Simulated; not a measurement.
## SiNi$_{3}$: computed property card

SiNi3 (Cu3Au type, Pm-3m), a = b = c = 3.461 Å, α = β = γ = 90.00°.

Space group Pm-3m (No. 221), Cu3Au type; conventional cell a = b = c = 3.461 Å, α = β = γ = 90.00°.

Method: the unnamed program at the HSE06 level (PAW). Structure relaxed to zero pressure with the same functional. Other levels are named where they apply.

**Cell and energy**

| Item | Result |
|---|---|
| Volume per atom | 10.36 Å³ |
| Density | 8.18 g/cm³ |

**Electronic structure**

| Property | Value |
|---|---|
| Electronic character | metallic (no gap) |

**Magnetism**

| Item | Result |
|---|---|
| Magnetic order | non-magnetic (starting moments vanished) |

**Mechanics**

| Quantity | Value |
|---|---|
| Bulk modulus (Birch–Murnaghan fit) | 235 GPa |
| Pressure derivative B′ | 4.8 |

**Charges**

| Item | Value |
|---|---|
| Bader charges | Si +0.61, Ni -0.20 e |

Measured values beside these (the calculation is for a static lattice, so differences also hold thermal and zero-point effects unless the basis says static lattice):

| quantity | measured | HSE06 | basis and source |
|---|---|---|---|
| a (Å) | 3.510 | 3.461 | temperature not stated; as given in Metallic Nickel Silicides: Experiments and Theory for NiSi and First Principles Calculations for Other Phases, arXiv:1602.05840 |

The cell was relaxed with HSE06 under the symmetry of its start. The workflow began spin-polarised and lost its moments. The hybrid run found no gap, on a coarse k-mesh.

Potentials: the later of the program's two PAW sets.
